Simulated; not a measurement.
SrO (rock salt): measured values beside static-lattice DFT from the program (plane waves, PAW), each functional on its own relaxed cell.

Basis and source of the measured values:
- a, V, B₀: room temperature; 300 K; as given in Juan A. Santana, Jaron T. Krogel, Paul R. C. Kent et al., The Journal of Chemical Physics (2016), arXiv:1608.06321
- K_Hill, G_Hill: temperature not stated; as given in Cormac Toher, Corey Oses, Jose J. Plata et al., Physical Review Materials (2017), arXiv:1611.05714
- C11, C12, C44: temperature not stated; as given in arXiv:1811.08464
- ΔH_f: room temperature; 298 K; as given in arXiv:1811.08952

```json
[
 {"quantity": "a (Å)", "measured": "5.160", "PBEsol": "5.123"},
 {"quantity": "V (Å³/atom)", "measured": "17.17", "PBEsol": "16.80"},
 {"quantity": "B₀ (GPa)", "measured": "91.0", "PBEsol": "93.8"},
 {"quantity": "K_Hill (GPa)", "measured": "91.2", "PBEsol": "93.9"},
 {"quantity": "G_Hill (GPa)", "measured": "58.7", "PBEsol": "59.6"},
 {"quantity": "C11 (GPa)", "measured": "175", "PBEsol": "184"},
 {"quantity": "C12 (GPa)", "measured": "49.1", "PBEsol": "48.8"},
 {"quantity": "C44 (GPa)", "measured": "55.9", "PBEsol": "54.8"},
 {"quantity": "ΔH_f (eV/atom)", "measured": "-3.07", "PBEsol": "-2.77"}
]
```

Where the basis is not the static lattice, differences also hold thermal and zero-point effects, which the calculations leave out.

The cell was relaxed under the symmetry of its start. Spin–orbit coupling is left out wherever it is not named.

Potentials: the earlier of the program's two PAW sets. The files were generated under PBE; for other functionals the program regenerates the frozen cores, and for LDA and PBEsol the local potential too.

The program is a plane-wave DFT code.

Formation energies count from the lowest solids of the elements computed at the same level, not from gases.
